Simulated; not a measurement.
# CH2Si (triplet): one geometry, many settings at distance Si1–H3 = 5.041 Å, part 2 of 2

Gaussian basis; the settings change from run to run. Earlier steps stand in the parts before.

### 6 BCCD(T) on ROHF/6-31G*

in.yaml

```yaml
crystal:
  periodic: [false, false, false]
  atoms:
    - {symbol: Si, position_ang: [0.000000, -0.069010, 0.427990]}
    - {symbol: C, position_ang: [0.000000, -0.069010, -1.392266]}
    - {symbol: H, position_ang: [0.000000, 4.026760, 3.366757]}
    - {symbol: H, position_ang: [0.000000, -1.281499, 1.297966]}
basis:
  gaussian: {orbitals: "6-31G*"}
magnetization: {spin_polarized: false, initial_magnetization: 2}
hamiltonian: {pseudopotentials: {relativity: scalar}}
correlation: {method: bccd_t, electrons: all}
accuracy: high
```

Command:

```console
$ dft run in.yaml --threads 1 --pin off --events-out ev --progress --plain --max-ram 2393MiB
```

Log:

```text
Functional definition: HF
  name "HF"
  cite "Fock, Z. Phys. 61, 126 (1930) doi:10.1007/BF01340294"
  parent pbe
  exchange = exact_x
  correlation = 0
717 factors; integrals over basis functions are off by at most 6.6e-9 eV
mean field evaluation 1: about -8928.6256 eV, gradient 1.2e1 eV
mean field evaluation 2: about -8928.6498 eV, gradient 1.2e1 eV
mean field evaluation 4: about -8929.5892 eV, gradient 3.3e0 eV
mean field evaluation 8: about -8929.6854 eV, gradient 7.9e-1 eV
mean field evaluation 16: about -8929.7546 eV, gradient 1.2e-1 eV
mean field evaluation 32: about -8929.7552 eV, gradient 1.0e-3 eV
mean field evaluation 64: about -8930.3139 eV, gradient 1.5e-1 eV
mean field evaluation 96: about -8929.7552 eV, gradient 2.8e-3 eV
mean field evaluation 128: about -8928.1213 eV, gradient 1.7e1 eV
mean field evaluation 160: about -8929.7552 eV, gradient 7.0e-6 eV
mean field evaluation 192: about -8929.7774 eV, gradient 1.1e0 eV
mean field evaluation 224: about -8930.3114 eV, gradient 7.0e-1 eV
mean field evaluation 256: about -8928.2523 eV, gradient 1.8e1 eV
mean field evaluation 288: about -8927.0442 eV, gradient 1.6e1 eV
mean field evaluation 320: about -8925.8977 eV, gradient 3.0e-1 eV
mean field evaluation 352: about -8929.7858 eV, gradient 1.1e-1 eV
mean field evaluation 384: about -8929.7075 eV, gradient 8.7e-1 eV
mean field evaluation 416: about -8926.1269 eV, gradient 2.5e-2 eV
mean field evaluation 448: about -8930.1308 eV, gradient 2.0e0 eV
mean field evaluation 480: about -8928.8598 eV, gradient 1.1e-2 eV
mean field evaluation 512: about -8926.1237 eV, gradient 2.3e-1 eV
mean field evaluation 544: about -8925.5123 eV, gradient 1.4e1 eV
mean field evaluation 576: about -8930.3166 eV, gradient 2.4e-3 eV
mean field evaluation 608: about -8927.5767 eV, gradient 6.1e-1 eV
mean field evaluation 640: about -8926.1269 eV, gradient 7.0e-2 eV
mean field evaluation 672: about -8925.8990 eV, gradient 5.0e-2 eV
mean field evaluation 704: about -8930.2677 eV, gradient 1.4e0 eV
mean field evaluation 736: about -8928.8584 eV, gradient 2.5e-1 eV
mean field evaluation 768: about -8925.6676 eV, gradient 3.1e-1 eV
mean field evaluation 800: about -8920.4680 eV, gradient 1.7e1 eV
mean field evaluation 832: about -8923.3237 eV, gradient 4.4e-1 eV
mean field evaluation 864: about -8927.5641 eV, gradient 2.1e-1 eV
mean field -8930.31659784 eV, -328.1830817847 hartree, gradient 1.8e-8 eV, S^2 2.000000; 16 other end points of the search recorded, 0 dependent functions left out
mean field evaluation 896: about -8930.9980 eV, gradient 2.5e-4 eV
mean field evaluation 928: about -8930.5832 eV, gradient 6.1e-4 eV
mean field evaluation 960: about -8930.9980 eV, gradient 1.3e-5 eV
mean field evaluation 992: about -8930.9093 eV, gradient 1.6e-1 eV
mean field evaluation 1024: about -8930.9832 eV, gradient 6.0e-1 eV
mean field evaluation 1056: about -8930.5832 eV, gradient 7.0e-4 eV
mean field evaluation 1088: about -8929.9134 eV, gradient 1.0e0 eV
mean field evaluation 1120: about -8931.0835 eV, gradient 1.6e-1 eV
mean field evaluation 1152: about -8930.7797 eV, gradient 5.6e-1 eV
mean field evaluation 1184: about -8929.7552 eV, gradient 8.3e-4 eV
determinant -8930.31659784 eV, -328.1830817847 hartree, with singles and doubles -8936.24241536 eV, -328.4008515619 hartree
determinant -8929.78616290 eV, -328.1635886600 hartree, with singles and doubles -8936.27790568 eV, -328.4021558070 hartree
determinant -8929.75522527 eV, -328.1624517233 hartree, with singles and doubles -8936.50413868 eV, -328.4104697165 hartree
determinant -8928.85976798 eV, -328.1295442749 hartree, with singles and doubles -8934.35048143 eV, -328.3313242722 hartree
determinant -8927.59604562 eV, -328.0831033345 hartree, with singles and doubles -8934.43827884 eV, -328.3345507676 hartree
determinant -8930.31659784 eV, -328.1830817847 hartree, with singles and doubles -8936.25400722 eV, -328.4012775548 hartree
determinant -8929.78616290 eV, -328.1635886600 hartree, with singles and doubles -8936.51391714 eV, -328.4108290680 hartree
determinant -8929.75522527 eV, -328.1624517233 hartree, with singles and doubles -8936.51724483 eV, -328.4109513584 hartree
unrestricted determinant -8931.61327289 eV, -328.2307337138 hartree, S^2 3.5399
reference -8929.75522527 eV, -328.1624517233 hartree; 12, 10 occupied and 26, 28 virtual orbitals, 717 factors
second order -5.71799992 eV of doubles, -0.08501505 eV of singles
cycle   1  -6.58040747 eV  change    1.8e-1 eV  update   6.1e-2
cycle   2  -6.70332317 eV  change   -1.2e-1 eV  update   2.3e-2
cycle   3  -6.70568997 eV  change   -2.4e-3 eV  update   8.1e-3
cycle   4  -6.69729502 eV  change    8.4e-3 eV  update   6.1e-3
cycle   5  -6.70054182 eV  change   -3.2e-3 eV  update   5.0e-3
cycle   6  -6.70446043 eV  change   -3.9e-3 eV  update   4.2e-3
cycle   7  -6.70620777 eV  change   -1.7e-3 eV  update   3.5e-3
cycle   8  -6.70678661 eV  change   -5.8e-4 eV  update   3.1e-3
cycle   9  -6.71010041 eV  change   -3.3e-3 eV  update   2.6e-3
cycle  10  -6.70931042 eV  change    7.9e-4 eV  update   1.9e-3
cycle  11  -6.71050932 eV  change   -1.2e-3 eV  update   1.3e-3
cycle  12  -6.70726255 eV  change    3.2e-3 eV  update   7.6e-4
cycle  13  -6.70905756 eV  change   -1.8e-3 eV  update   3.6e-4
cycle  14  -6.70820832 eV  change    8.5e-4 eV  update   2.3e-4
cycle  15  -6.70820526 eV  change    3.1e-6 eV  update   1.4e-4
cycle  16  -6.70825303 eV  change   -4.8e-5 eV  update   9.5e-5
cycle  17  -6.70825080 eV  change    2.2e-6 eV  update   6.8e-5
cycle  18  -6.70824978 eV  change    1.0e-6 eV  update   4.3e-5
cycle  19  -6.70824708 eV  change    2.7e-6 eV  update   2.4e-5
cycle  20  -6.70824804 eV  change   -9.5e-7 eV  update   1.6e-5
cycle  21  -6.70824493 eV  change    3.1e-6 eV  update   9.7e-6
cycle  22  -6.70824420 eV  change    7.3e-7 eV  update   6.1e-6
cycle  23  -6.70824171 eV  change    2.5e-6 eV  update   4.9e-6
cycle  24  -6.70824211 eV  change   -4.0e-7 eV  update   4.3e-6
cycle  25  -6.70824245 eV  change   -3.4e-7 eV  update   3.7e-6
cycle  26  -6.70824254 eV  change   -8.5e-8 eV  update   2.9e-6
cycle  27  -6.70824495 eV  change   -2.4e-6 eV  update   2.2e-6
cycle  28  -6.70824498 eV  change   -3.3e-8 eV  update   1.4e-6
cycle  29  -6.70824437 eV  change    6.1e-7 eV  update   8.2e-7
cycle  30  -6.70824452 eV  change   -1.5e-7 eV  update   4.8e-7
cycle  31  -6.70824437 eV  change    1.5e-7 eV  update   2.8e-7
cycle  32  -6.70824444 eV  change   -6.3e-8 eV  update   2.0e-7
cycle  33  -6.70824450 eV  change   -6.0e-8 eV  update   1.3e-7
cycle  34  -6.70824456 eV  change   -6.3e-8 eV  update   9.6e-8
cycle  35  -6.70824094 eV  change    3.6e-6 eV  update   5.9e-7
cycle  36  -6.70824145 eV  change   -5.1e-7 eV  update   2.9e-7
cycle  37  -6.70824071 eV  change    7.4e-7 eV  update   1.8e-7
cycle  38  -6.70824067 eV  change    4.0e-8 eV  update   8.5e-8
cycle  39  -6.70824056 eV  change    1.1e-7 eV  update   5.6e-8
cycle  40  -6.70824055 eV  change    1.8e-8 eV  update   3.6e-8
cycle  41  -6.70824056 eV  change   -8.9e-9 eV  update   2.2e-8
cycle  42  -6.70824056 eV  change   -4.2e-9 eV  update   1.4e-8
cycle  43  -6.70824056 eV  change   7.9e-10 eV  update   7.2e-9
cycle  44  -6.70824056 eV  change   -1.3e-9 eV  update   3.9e-9
cycle  45  -6.70824056 eV  change   -1.1e-9 eV  update   1.9e-9
cycle  46  -6.70824056 eV  change    1.4e-9 eV  update  9.8e-10
perturbative correction -0.53670818 eV, -0.0197236619 hartree
WARN: the results are in doubt because among natural orbitals full CI differs from the method by -0.082 eV
Total energy: -8937.00017402 eV, -328.4286986788 hartree
Relativity: scalar
In doubt: among natural orbitals full CI differs from the method by -0.082 eV
```

Run time: 36 s. Hardware: 1 thread of Arm Neoverse N1, shared host.

From the report: correlation -7.2449 eV; largest double amplitude 0.17. Mind the lines of doubt at the end of the log.

### 7 The runs in one table

 † marks a result that the program doubts.

```tsv
level	correlated	functions	energy (eV)	time
MP2 on ROHF/STO-3G	outside noble gas	16	-8811.8924	0.6 s
BCCD on ROHF/cc-pVDZ †	outside noble gas	42	-8921.8829	16 s
NEVPT2(2,5)/cc-pVDZ (relativity set) †	outside noble gas	42	-8935.4486	13 s
BCCD(T) on UHF/cc-pVDZ †	valence	42	-8922.4209	29 s
BCCD(T) on ROHF/6-31G* (relativity set) †	all	38	-8937.0002	36 s
```

### 8 Summary of results

What follows sums up all 2 parts.

```
quantity                                            value
    runs                                                5
quickest                        MP2 on ROHF/STO-3G, 0.6 s
 slowest  BCCD(T) on ROHF/6-31G* (relativity set) †, 36 s
```

What this shows: Total energies in different bases, with other cores or another treatment of relativity can't be set against each other. BCCD(T) on ROHF/6-31G* (relativity set) † took 59 times as long as MP2 on ROHF/STO-3G; the jobs differ in more than the method.
